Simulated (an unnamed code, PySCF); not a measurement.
For rock-salt MgO, Hartree–Fock in the unnamed code (PAW) gives:

| Item | Value |
|---|---|
| lattice constant a | 4.184 Å |
| bulk modulus B0 | 182 GPa |

**Question.** What does CCSD in PySCF (local natural orbitals, GTH pseudopotentials with an all-electron correction, Gaussian basis, Mg 2s and 2p left uncorrelated) give for the same quantities?

**Answer.** 
- lattice constant a: 4.226 Å, uncertain by about 0.02 Å (grows by 1.0 %)
- bulk modulus: 160 GPa, uncertain by about 5 GPa (decreases by 12 %)

Part of these shifts may come from the uncorrelated Mg 2s and 2p shells, which the uncertainties don't cover.

For comparison: lattice constant a 4.189 Å (measured, static lattice: zero-point anharmonic expansion removed; as tabulated in Mejia-Rodriguez and Trickey (2018), arXiv:1807.09216); bulk modulus 170 GPa (measured, 0 K value with the zero-point phonon effect removed; as tabulated in Mejia-Rodriguez and Trickey (2018), arXiv:1807.09216).

Changes are worked out from the printed values.

Unless a cell is named, each level is at its own relaxed cell (Hartree–Fock 9.15, CCSD 9.43 Å³/atom).

The unnamed code's density-functional and Hartree–Fock values are scalar-relativistic unless marked +SOC, with PAW data made under PBE.

The unnamed code is a first-principles code.
